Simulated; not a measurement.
# AlO2 (quartet): PBE, BLYP, r2SCAN, B97M-V, PBE0, B3LYP over vertical spin and charge gaps, def2-QZVPP

Aim: run AlO2 (quartet) with these functionals over vertical spin and charge gaps, and hold them against the top wave-function level at the same points.

The runs use an electronic-structure code, Gaussian basis; def2-QZVPP, all electrons in the functionals.

To be run: PBE, BLYP, r2SCAN, B97M-V, PBE0, B3LYP, at charge 0, quartet; charge 0, doublet; charge 0, sextet; charge 1, triplet; charge 1, quintet.

3 further runs of the same task are left out: 1 that didn't finish, 2 set aside as unsound or not needed. Runs told in other sessions of the task aren't counted.

## 1. What is computed

The geometry is a PBE0/def2-TZVP stationary point (not a proven minimum).

3 atoms, charge 0, spin multiplicity 4.

Atoms are counted from 1 here; the program's logs count them from 0.

Bond lengths: O1–Al2 1.782 Å, Al2–O3 1.782 Å. Angles: O1–Al2–O3 180.0°.

No dispersion term is added; B97M-V holds VV10 nonlocal correlation. B3LYP takes the VWN-RPA correlation.

The geometry shown and the zero of energy belong to the point charge 0, quartet. The yardstick, UCCSD(T), and other wave-function levels (R restricted, U unrestricted, valence and pair active spaces) come from earlier runs.

## 2. PBE, charge 0, quartet

in.yaml reads:

```yaml
crystal:
  periodic: [false, false, false]
  atoms:
    - {symbol: O, position_ang: [0.000000, 0.000000, 1.781800]}
    - {symbol: Al, position_ang: [0.000000, 0.000000, 0.000000]}
    - {symbol: O, position_ang: [0.000000, 0.000000, -1.781800]}
basis:
  gaussian: {orbitals: "def2-QZVPP.json"}
magnetization: {spin_polarized: true, initial_magnetization: 3}
hamiltonian: {xc: {name: PBE}}
output: {orbitals: {seedname: orbitals}}
```

On the command line:

```bash
$ dft run in.yaml --threads 1 --pin off --events-out ev --progress --plain --max-ram 2393MiB
```

Standard output, cut to the lines that bear on the results:

```text
Functional definition: PBE
  name "PBE"
  cite "Perdew, Burke & Ernzerhof, Phys. Rev. Lett. 77, 3865 (1996) doi:10.1103/PhysRevLett.77.3865"
  parent pbe
[...]
702 factors; their error is unknown
[...]
mean field -10681.15408865 eV, -392.5251728115 hartree, gradient 5.6e-6 eV, S^2 3.754714; 19 other end points of the search recorded, 0 dependent functions left out
reference -10681.15413032 eV, -392.5251743431 hartree; 16, 13 occupied and 168, 171 virtual orbitals, 702 factors
Total energy: -10681.15413032 eV, -392.5251743431 hartree
```

Run time: 49 s. Hardware: 1 thread of Arm Neoverse V1, shared host; peak memory 0.39 GiB.

From the report: ⟨S²⟩ of the determinant 3.755 (pure quartet: 3.75).

## 3. PBE, charge 0, doublet

Changes to in.yaml since step 2:

```diff
@@ -8,3 +8,3 @@
   gaussian: {orbitals: "def2-QZVPP.json"}
-magnetization: {spin_polarized: true, initial_magnetization: 3}
+magnetization: {spin_polarized: true, initial_magnetization: 1}
 hamiltonian: {xc: {name: PBE}}
```

Launched as before.

Standard output, cut to the lines that bear on the results:

```text
Functional definition: PBE
  name "PBE"
  cite "Perdew, Burke & Ernzerhof, Phys. Rev. Lett. 77, 3865 (1996) doi:10.1103/PhysRevLett.77.3865"
  parent pbe
[...]
702 factors; their error is unknown
[...]
mean field -10683.88853960 eV, -392.6256620305 hartree, gradient 8.4e-6 eV, S^2 0.767412; 6 other end points of the search recorded, 0 dependent functions left out
reference -10683.88858567 eV, -392.6256637236 hartree; 15, 14 occupied and 169, 170 virtual orbitals, 702 factors
Total energy: -10683.88858567 eV, -392.6256637236 hartree
```

Run time: 15 s. Hardware: 1 thread of Arm Neoverse V1, shared host; peak memory 0.34 GiB.

From the report: ⟨S²⟩ of the determinant 0.767 (pure doublet: 0.75).

From charge 0, quartet: -63.1 kcal/mol.

## 4. PBE, charge 0, sextet

Changes to in.yaml since step 3:

```diff
@@ -8,3 +8,3 @@
   gaussian: {orbitals: "def2-QZVPP.json"}
-magnetization: {spin_polarized: true, initial_magnetization: 1}
+magnetization: {spin_polarized: true, initial_magnetization: 5}
 hamiltonian: {xc: {name: PBE}}
```

The command is unchanged.

Standard output, cut to the lines that bear on the results:

```text
Functional definition: PBE
  name "PBE"
  cite "Perdew, Burke & Ernzerhof, Phys. Rev. Lett. 77, 3865 (1996) doi:10.1103/PhysRevLett.77.3865"
  parent pbe
[...]
702 factors; their error is unknown
[...]
mean field -10675.75783650 eV, -392.3268642028 hartree, gradient 1.4e-5 eV, S^2 8.758660; 14 other end points of the search recorded, 0 dependent functions left out
reference -10675.75788676 eV, -392.3268660498 hartree; 17, 12 occupied and 167, 172 virtual orbitals, 702 factors
Total energy: -10675.75788676 eV, -392.3268660498 hartree
```

Run time: 38 s. Hardware: 1 thread of Arm Neoverse V1, shared host; peak memory 0.39 GiB.

From the report: ⟨S²⟩ of the determinant 8.759 (pure sextet: 8.75).

From charge 0, quartet: +124.4 kcal/mol.

## 5. PBE, charge 1, triplet

Changes to in.yaml since step 4:

```diff
@@ -8,3 +8,4 @@
   gaussian: {orbitals: "def2-QZVPP.json"}
-magnetization: {spin_polarized: true, initial_magnetization: 5}
+total_charge: 1
+magnetization: {spin_polarized: true, initial_magnetization: 2}
 hamiltonian: {xc: {name: PBE}}
```

Same command.

Standard output, cut to the lines that bear on the results:

```text
Functional definition: PBE
  name "PBE"
  cite "Perdew, Burke & Ernzerhof, Phys. Rev. Lett. 77, 3865 (1996) doi:10.1103/PhysRevLett.77.3865"
  parent pbe
[...]
702 factors; their error is unknown
[...]
mean field -10673.29432313 eV, -392.2363317564 hartree, gradient 1.8e-6 eV, S^2 2.011642; 19 other end points of the search recorded, 0 dependent functions left out
reference -10673.29435417 eV, -392.2363328970 hartree; 15, 13 occupied and 169, 171 virtual orbitals, 702 factors
Total energy: -10673.29435417 eV, -392.2363328970 hartree
```

Run time: 42 s. Hardware: 1 thread of Arm Neoverse V1, shared host; peak memory 0.38 GiB.

From the report: ⟨S²⟩ of the determinant 2.012 (pure triplet: 2.00).

From charge 0, quartet: +181.3 kcal/mol.

## 6. PBE, charge 1, quintet

Changes to in.yaml since step 5:

```diff
@@ -9,3 +9,3 @@
 total_charge: 1
-magnetization: {spin_polarized: true, initial_magnetization: 2}
+magnetization: {spin_polarized: true, initial_magnetization: 4}
 hamiltonian: {xc: {name: PBE}}
```

Launched as before.

Standard output, cut to the lines that bear on the results:

```text
Functional definition: PBE
  name "PBE"
  cite "Perdew, Burke & Ernzerhof, Phys. Rev. Lett. 77, 3865 (1996) doi:10.1103/PhysRevLett.77.3865"
  parent pbe
[...]
702 factors; their error is unknown
[...]
mean field -10669.86100742 eV, -392.1101597313 hartree, gradient 1.0e-5 eV, S^2 6.008930; 12 other end points of the search recorded, 0 dependent functions left out
reference -10669.86105143 eV, -392.1101613486 hartree; 16, 12 occupied and 168, 172 virtual orbitals, 702 factors
Total energy: -10669.86105143 eV, -392.1101613486 hartree
```

Run time: 28 s. Hardware: 1 thread of Arm Neoverse V1, shared host; peak memory 0.37 GiB.

From the report: ⟨S²⟩ of the determinant 6.009 (pure quintet: 6.00).

From charge 0, quartet: +260.4 kcal/mol.

## 7. BLYP, charge 0, quartet

in.yaml reads:

```yaml
crystal:
  periodic: [false, false, false]
  atoms:
    - {symbol: O, position_ang: [0.000000, 0.000000, 1.781800]}
    - {symbol: Al, position_ang: [0.000000, 0.000000, 0.000000]}
    - {symbol: O, position_ang: [0.000000, 0.000000, -1.781800]}
basis:
  gaussian: {orbitals: "def2-QZVPP.json"}
magnetization: {spin_polarized: true, initial_magnetization: 3}
hamiltonian: {xc: {name: BLYP}}
```

Launched as before.

Standard output, cut to the lines that bear on the results:

```text
Functional definition: BLYP
  name "BLYP"
  cite "Becke, Phys. Rev. A 38, 3098 (1988) doi:10.1103/PhysRevA.38.3098"
  cite "Lee, Yang & Parr, Phys. Rev. B 37, 785 (1988) doi:10.1103/PhysRevB.37.785"
[...]
702 factors; their error is unknown
[...]
mean field -10689.11375911 eV, -392.8176853056 hartree, gradient 1.8e-6 eV, S^2 3.756308; 19 other end points of the search recorded, 0 dependent functions left out
reference -10689.11404276 eV, -392.8176957298 hartree; 16, 13 occupied and 168, 171 virtual orbitals, 702 factors
Total energy: -10689.11404276 eV, -392.8176957298 hartree
```

Run time: 50 s. Hardware: 1 thread of Arm Neoverse V1, shared host; peak memory 0.39 GiB.

From the report: ⟨S²⟩ of the determinant 3.756 (pure quartet: 3.75).

## 8. BLYP, charge 0, doublet

Changes to in.yaml since step 7:

```diff
@@ -8,3 +8,3 @@
   gaussian: {orbitals: "def2-QZVPP.json"}
-magnetization: {spin_polarized: true, initial_magnetization: 3}
+magnetization: {spin_polarized: true, initial_magnetization: 1}
 hamiltonian: {xc: {name: BLYP}}
```

Same command.

Standard output, cut to the lines that bear on the results:

```text
Functional definition: BLYP
  name "BLYP"
  cite "Becke, Phys. Rev. A 38, 3098 (1988) doi:10.1103/PhysRevA.38.3098"
  cite "Lee, Yang & Parr, Phys. Rev. B 37, 785 (1988) doi:10.1103/PhysRevB.37.785"
[...]
702 factors; their error is unknown
[...]
mean field -10691.89131784 eV, -392.9197587062 hartree, gradient 1.0e-5 eV, S^2 0.766736; 7 other end points of the search recorded, 0 dependent functions left out
reference -10691.89161419 eV, -392.9197695971 hartree; 15, 14 occupied and 169, 170 virtual orbitals, 702 factors
Total energy: -10691.89161419 eV, -392.9197695971 hartree
```

Run time: 16 s. Hardware: 1 thread of Arm Neoverse V1, shared host; peak memory 0.34 GiB.

From the report: ⟨S²⟩ of the determinant 0.767 (pure doublet: 0.75).

From charge 0, quartet: -64.1 kcal/mol.

## 9. BLYP, charge 0, sextet

Changes to in.yaml since step 8:

```diff
@@ -8,3 +8,3 @@
   gaussian: {orbitals: "def2-QZVPP.json"}
-magnetization: {spin_polarized: true, initial_magnetization: 1}
+magnetization: {spin_polarized: true, initial_magnetization: 5}
 hamiltonian: {xc: {name: BLYP}}
```

Launched as before.

Standard output, cut to the lines that bear on the results:

```text
Functional definition: BLYP
  name "BLYP"
  cite "Becke, Phys. Rev. A 38, 3098 (1988) doi:10.1103/PhysRevA.38.3098"
  cite "Lee, Yang & Parr, Phys. Rev. B 37, 785 (1988) doi:10.1103/PhysRevB.37.785"
[...]
702 factors; their error is unknown
[...]
mean field -10683.52374354 eV, -392.6122560228 hartree, gradient 1.8e-5 eV, S^2 8.760824; 14 other end points of the search recorded, 0 dependent functions left out
reference -10683.52403662 eV, -392.6122667931 hartree; 17, 12 occupied and 167, 172 virtual orbitals, 702 factors
Total energy: -10683.52403662 eV, -392.6122667931 hartree
```

It took 40 s on 1 thread of Arm Neoverse V1, shared host; peak memory 0.38 GiB.

From the report: ⟨S²⟩ of the determinant 8.761 (pure sextet: 8.75).

From charge 0, quartet: +128.9 kcal/mol.

## 10. BLYP, charge 1, triplet

Changes to in.yaml since step 9:

```diff
@@ -8,3 +8,4 @@
   gaussian: {orbitals: "def2-QZVPP.json"}
-magnetization: {spin_polarized: true, initial_magnetization: 5}
+total_charge: 1
+magnetization: {spin_polarized: true, initial_magnetization: 2}
 hamiltonian: {xc: {name: BLYP}}
```

The command is unchanged.

Standard output, cut to the lines that bear on the results:

```text
Functional definition: BLYP
  name "BLYP"
  cite "Becke, Phys. Rev. A 38, 3098 (1988) doi:10.1103/PhysRevA.38.3098"
  cite "Lee, Yang & Parr, Phys. Rev. B 37, 785 (1988) doi:10.1103/PhysRevB.37.785"
[...]
702 factors; their error is unknown
[...]
mean field -10681.34876694 eV, -392.5323271069 hartree, gradient 5.9e-6 eV, S^2 2.012468; 18 other end points of the search recorded, 0 dependent functions left out
reference -10681.34903078 eV, -392.5323368027 hartree; 15, 13 occupied and 169, 171 virtual orbitals, 702 factors
Total energy: -10681.34903078 eV, -392.5323368027 hartree
```

Run time: 47 s. Hardware: 1 thread of Arm Neoverse V1, shared host; peak memory 0.38 GiB.

From the report: ⟨S²⟩ of the determinant 2.012 (pure triplet: 2.00).

From charge 0, quartet: +179.1 kcal/mol.

## 11. BLYP, charge 1, quintet

Changes to in.yaml since step 10:

```diff
@@ -9,3 +9,3 @@
 total_charge: 1
-magnetization: {spin_polarized: true, initial_magnetization: 2}
+magnetization: {spin_polarized: true, initial_magnetization: 4}
 hamiltonian: {xc: {name: BLYP}}
```

The command is unchanged.

Standard output, cut to the lines that bear on the results:

```text
Functional definition: BLYP
  name "BLYP"
  cite "Becke, Phys. Rev. A 38, 3098 (1988) doi:10.1103/PhysRevA.38.3098"
  cite "Lee, Yang & Parr, Phys. Rev. B 37, 785 (1988) doi:10.1103/PhysRevB.37.785"
[...]
702 factors; their error is unknown
[...]
mean field -10677.89057582 eV, -392.4052409271 hartree, gradient 1.2e-5 eV, S^2 6.010672; 12 other end points of the search recorded, 0 dependent functions left out
reference -10677.89086430 eV, -392.4052515286 hartree; 16, 12 occupied and 168, 172 virtual orbitals, 702 factors
Total energy: -10677.89086430 eV, -392.4052515286 hartree
```

Run time: 38 s. Hardware: 1 thread of Arm Neoverse V1, shared host; peak memory 0.38 GiB.

From the report: ⟨S²⟩ of the determinant 6.011 (pure quintet: 6.00).

From charge 0, quartet: +258.8 kcal/mol.

## 12. r2SCAN, charge 0, quartet

Changes to in.yaml since step 11:

```diff
@@ -8,4 +8,3 @@
   gaussian: {orbitals: "def2-QZVPP.json"}
-total_charge: 1
-magnetization: {spin_polarized: true, initial_magnetization: 4}
-hamiltonian: {xc: {name: BLYP}}
+magnetization: {spin_polarized: true, initial_magnetization: 3}
+hamiltonian: {xc: {name: r2SCAN}}
```

Same command.

Standard output, cut to the lines that bear on the results:

```text
Functional definition: r2SCAN
  name "r2SCAN"
  cite "Furness, Kaplan, Ning, Perdew & Sun, J. Phys. Chem. Lett. 11, 8208 (2020) doi:10.1021/acs.jpclett.0c02405"
  cite "Furness, Kaplan, Ning, Perdew & Sun, J. Phys. Chem. Lett. 11, 9248 (2020) doi:10.1021/acs.jpclett.0c03077"
  parent r2scan
[...]
702 factors; their error is unknown
[...]
mean field -10686.41913947 eV, -392.7186598606 hartree, gradient 2.5e-6 eV, S^2 3.759415; 13 other end points of the search recorded, 0 dependent functions left out
reference -10686.41915627 eV, -392.7186604780 hartree; 16, 13 occupied and 168, 171 virtual orbitals, 702 factors
Total energy: -10686.41915627 eV, -392.7186604780 hartree
```

It took 86 s on 1 thread of Arm Neoverse V1, shared host; peak memory 0.45 GiB.

From the report: ⟨S²⟩ of the determinant 3.759 (pure quartet: 3.75).

## 13. r2SCAN, charge 0, doublet

Changes to in.yaml since step 12:

```diff
@@ -8,3 +8,3 @@
   gaussian: {orbitals: "def2-QZVPP.json"}
-magnetization: {spin_polarized: true, initial_magnetization: 3}
+magnetization: {spin_polarized: true, initial_magnetization: 1}
 hamiltonian: {xc: {name: r2SCAN}}
```

The command is unchanged.

Standard output, cut to the lines that bear on the results:

```text
Functional definition: r2SCAN
  name "r2SCAN"
  cite "Furness, Kaplan, Ning, Perdew & Sun, J. Phys. Chem. Lett. 11, 8208 (2020) doi:10.1021/acs.jpclett.0c02405"
  cite "Furness, Kaplan, Ning, Perdew & Sun, J. Phys. Chem. Lett. 11, 9248 (2020) doi:10.1021/acs.jpclett.0c03077"
  parent r2scan
[...]
702 factors; their error is unknown
[...]
mean field -10688.66786336 eV, -392.8012989393 hartree, gradient 3.2e-6 eV, S^2 0.799283; 9 other end points of the search recorded, 0 dependent functions left out
reference -10688.66788143 eV, -392.8012996033 hartree; 15, 14 occupied and 169, 170 virtual orbitals, 702 factors
Total energy: -10688.66788143 eV, -392.8012996033 hartree
```

Run time: 46 s. Hardware: 1 thread of Arm Neoverse V1, shared host; peak memory 0.41 GiB.

From the report: ⟨S²⟩ of the determinant 0.799 (pure doublet: 0.75).

From charge 0, quartet: -51.9 kcal/mol.

## 14. r2SCAN, charge 0, sextet

Changes to in.yaml since step 13:

```diff
@@ -8,3 +8,3 @@
   gaussian: {orbitals: "def2-QZVPP.json"}
-magnetization: {spin_polarized: true, initial_magnetization: 1}
+magnetization: {spin_polarized: true, initial_magnetization: 5}
 hamiltonian: {xc: {name: r2SCAN}}
```

Same command.

Standard output, cut to the lines that bear on the results:

```text
Functional definition: r2SCAN
  name "r2SCAN"
  cite "Furness, Kaplan, Ning, Perdew & Sun, J. Phys. Chem. Lett. 11, 8208 (2020) doi:10.1021/acs.jpclett.0c02405"
  cite "Furness, Kaplan, Ning, Perdew & Sun, J. Phys. Chem. Lett. 11, 9248 (2020) doi:10.1021/acs.jpclett.0c03077"
  parent r2scan
[...]
702 factors; their error is unknown
[...]
mean field -10681.05687417 eV, -392.5216002452 hartree, gradient 1.4e-5 eV, S^2 8.767698; 14 other end points of the search recorded, 0 dependent functions left out
reference -10681.05689746 eV, -392.5216011014 hartree; 17, 12 occupied and 167, 172 virtual orbitals, 702 factors
Total energy: -10681.05689746 eV, -392.5216011014 hartree
```

Wall time 2.1 min (1 thread of Arm Neoverse V1, shared host); peak memory 0.44 GiB.

From the report: ⟨S²⟩ of the determinant 8.768 (pure sextet: 8.75).

From charge 0, quartet: +123.7 kcal/mol.

## 15. r2SCAN, charge 1, triplet

Changes to in.yaml since step 14:

```diff
@@ -8,3 +8,4 @@
   gaussian: {orbitals: "def2-QZVPP.json"}
-magnetization: {spin_polarized: true, initial_magnetization: 5}
+total_charge: 1
+magnetization: {spin_polarized: true, initial_magnetization: 2}
 hamiltonian: {xc: {name: r2SCAN}}
```

The command is unchanged.

Standard output, cut to the lines that bear on the results:

```text
Functional definition: r2SCAN
  name "r2SCAN"
  cite "Furness, Kaplan, Ning, Perdew & Sun, J. Phys. Chem. Lett. 11, 8208 (2020) doi:10.1021/acs.jpclett.0c02405"
  cite "Furness, Kaplan, Ning, Perdew & Sun, J. Phys. Chem. Lett. 11, 9248 (2020) doi:10.1021/acs.jpclett.0c03077"
  parent r2scan
[...]
702 factors; their error is unknown
[...]
mean field -10678.55615806 eV, -392.4297006232 hartree, gradient 3.0e-6 eV, S^2 2.013967; 10 other end points of the search recorded, 0 dependent functions left out
reference -10678.55616807 eV, -392.4297009912 hartree; 15, 13 occupied and 169, 171 virtual orbitals, 702 factors
Total energy: -10678.55616807 eV, -392.4297009912 hartree
```

Wall time 73 s (1 thread of Arm Neoverse V1, shared host); peak memory 0.44 GiB.

From the report: ⟨S²⟩ of the determinant 2.014 (pure triplet: 2.00).

From charge 0, quartet: +181.3 kcal/mol.

## 16. r2SCAN, charge 1, quintet

Changes to in.yaml since step 15:

```diff
@@ -9,3 +9,3 @@
 total_charge: 1
-magnetization: {spin_polarized: true, initial_magnetization: 2}
+magnetization: {spin_polarized: true, initial_magnetization: 4}
 hamiltonian: {xc: {name: r2SCAN}}
```

Launched as before.

Standard output, cut to the lines that bear on the results:

```text
Functional definition: r2SCAN
  name "r2SCAN"
  cite "Furness, Kaplan, Ning, Perdew & Sun, J. Phys. Chem. Lett. 11, 8208 (2020) doi:10.1021/acs.jpclett.0c02405"
  cite "Furness, Kaplan, Ning, Perdew & Sun, J. Phys. Chem. Lett. 11, 9248 (2020) doi:10.1021/acs.jpclett.0c03077"
  parent r2scan
[...]
702 factors; their error is unknown
[...]
mean field -10675.02018329 eV, -392.2997559475 hartree, gradient 3.5e-6 eV, S^2 6.017905; 13 other end points of the search recorded, 0 dependent functions left out
reference -10675.02019882 eV, -392.2997565181 hartree; 16, 12 occupied and 168, 172 virtual orbitals, 702 factors
Total energy: -10675.02019882 eV, -392.2997565181 hartree
```

Run time: 66 s. Hardware: 1 thread of Arm Neoverse V1, shared host; peak memory 0.43 GiB.

From the report: ⟨S²⟩ of the determinant 6.018 (pure quintet: 6.00).

From charge 0, quartet: +262.9 kcal/mol.

## 17. B97M-V, charge 0, quartet

Changes to in.yaml since step 16:

```diff
@@ -8,4 +8,3 @@
   gaussian: {orbitals: "def2-QZVPP.json"}
-total_charge: 1
-magnetization: {spin_polarized: true, initial_magnetization: 4}
-hamiltonian: {xc: {name: r2SCAN}}
+magnetization: {spin_polarized: true, initial_magnetization: 3}
+hamiltonian: {xc: {name: B97M-V}}
```

Launched as before.

Standard output, cut to the lines that bear on the results:

```text
Functional definition: B97M-V
  name "B97M-V"
  cite "Mardirossian & Head-Gordon, J. Chem. Phys. 142, 074111 (2015) doi:10.1063/1.4907719"
  cite "Becke, J. Chem. Phys. 107, 8554 (1997) doi:10.1063/1.475007"
  cite "Vydrov & Van Voorhis, J. Chem. Phys. 133, 244103 (2010) doi:10.1063/1.3521275"
  # Of w^i u^j: cxij and so on, Table III.
[...]
  gx(w, u) = cx00 + cx01*u + cx02*u^2 + (cx10 + cx11*u)*w
[...]
  gos(w, u) = cos00 + cos01*u + cos03*u^3 + cos10*w + cos32*w^3*u^2
[...]
      + integral(e_c_pw_mod_opposite_spin*gos(b97_w_opposite, b97_u_opposite)) + vv10(b, c)
702 factors; their error is unknown
[...]
mean field -10686.17813823 eV, -392.7098032282 hartree, gradient 8.2e-6 eV, S^2 3.759739; 11 other end points of the search recorded, 0 dependent functions left out
reference -10686.17819942 eV, -392.7098054770 hartree; 16, 13 occupied and 168, 171 virtual orbitals, 702 factors
Total energy: -10686.17819942 eV, -392.7098054770 hartree
```

It took 2 min on 1 thread of Arm Neoverse V1, shared host; peak memory 0.5 GiB.

From the report: ⟨S²⟩ of the determinant 3.760 (pure quartet: 3.75).

## 18. B97M-V, charge 0, doublet

Changes to in.yaml since step 17:

```diff
@@ -8,3 +8,3 @@
   gaussian: {orbitals: "def2-QZVPP.json"}
-magnetization: {spin_polarized: true, initial_magnetization: 3}
+magnetization: {spin_polarized: true, initial_magnetization: 1}
 hamiltonian: {xc: {name: B97M-V}}
```

The command is unchanged.

Standard output, cut to the lines that bear on the results:

```text
Functional definition: B97M-V
  name "B97M-V"
  cite "Mardirossian & Head-Gordon, J. Chem. Phys. 142, 074111 (2015) doi:10.1063/1.4907719"
  cite "Becke, J. Chem. Phys. 107, 8554 (1997) doi:10.1063/1.475007"
  cite "Vydrov & Van Voorhis, J. Chem. Phys. 133, 244103 (2010) doi:10.1063/1.3521275"
  # Of w^i u^j: cxij and so on, Table III.
[...]
  gx(w, u) = cx00 + cx01*u + cx02*u^2 + (cx10 + cx11*u)*w
[...]
  gos(w, u) = cos00 + cos01*u + cos03*u^3 + cos10*w + cos32*w^3*u^2
[...]
      + integral(e_c_pw_mod_opposite_spin*gos(b97_w_opposite, b97_u_opposite)) + vv10(b, c)
702 factors; their error is unknown
[...]
mean field -10688.28043970 eV, -392.7870613821 hartree, gradient 9.2e-6 eV, S^2 0.789815; 8 other end points of the search recorded, 0 dependent functions left out
reference -10688.28050906 eV, -392.7870639314 hartree; 15, 14 occupied and 169, 170 virtual orbitals, 702 factors
Total energy: -10688.28050906 eV, -392.7870639314 hartree
```

It took 83 s on 1 thread of Arm Neoverse V1, shared host; peak memory 0.46 GiB.

From the report: ⟨S²⟩ of the determinant 0.790 (pure doublet: 0.75).

From charge 0, quartet: -48.5 kcal/mol.

(Continued in part 2 of 2.)
